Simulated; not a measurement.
In r²SCAN in a plane-wave PAW code, Ga₂O₃ in the monoclinic phase (C2/m; Pearson symbol mS20) relaxes to a = 12.255 Å, b = 3.039 Å, c = 5.808 Å, β = 103.8°. Ga on 4i has 4 nearest neighbours from 1.83 Å (tetrahedral); Ga on 4i has 6 nearest neighbours from 1.94 Å (octahedral). Its formation energy from the elements is -2.06 eV/atom, with no fitted shifts.

It is gapped at this level: 3.02 eV (smallest direct gap 3.05 eV). HSE06 on the same cell gives 4.18 eV. Gap from r²SCAN with spin–orbit coupling: 3.02 eV. The electron mass is 0.26 mₑ (isotropic). The hole mass is 3.1, 3.7, 4.7 mₑ (principal values).

The bulk modulus is 178 GPa. Bader charges are Ga +1.95 to +2.02, O -1.33 to -1.32 e.

Measured, for comparison: gap (eV) 4.85 [ARPES, indirect, as cited; room temperature; as given in Kelsey A. Mengle, Guangsha Shi, Dylan Bayerl et al., Applied Physics Letters (2016), arXiv:1902.02681] against 3.02 (3.02 with spin–orbit coupling); HSE06 4.18. The calculation is for a static lattice.

The cell was relaxed with r²SCAN under the symmetry of its start. The references are the lowest solids computed at this level, not always the standard phases (solids in place of the gases). Scalar-relativistic: spin–orbit coupling is off unless named, which matters more the heavier the elements.

Potentials: the later of the program's two PAW sets.
